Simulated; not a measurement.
With DFT-r²SCAN with PAW potentials, C in the graphite structure (P6_3/mmc) relaxes to a = 2.456 Å, c = 7.079 Å. C on 2b has 3 nearest neighbours from 1.42 Å (trigonal planar); C on 2c has 3 nearest neighbours from 1.42 Å (trigonal planar).

Electronic character: no gap, with almost no states at the Fermi level (zero-gap or semimetallic).

Measured, for comparison: c (Å) 6.670 [0 K or low temperature; as given in Kristian Berland, Øyvind Borck, Per Hyldgaard, Computer Physics Communications (2010), arXiv:1007.3305] against 7.079. The calculation is for a static lattice.

The r²SCAN relaxation kept the symmetry of its start. A crystal of weakly bound layers computed without a dispersion correction: the cell and the soft elastic constants depend strongly on that.

Potentials: the earlier of the program's two PAW sets. The files were generated under PBE; for other functionals the program regenerates the frozen cores, and for LDA and PBEsol the local potential too.
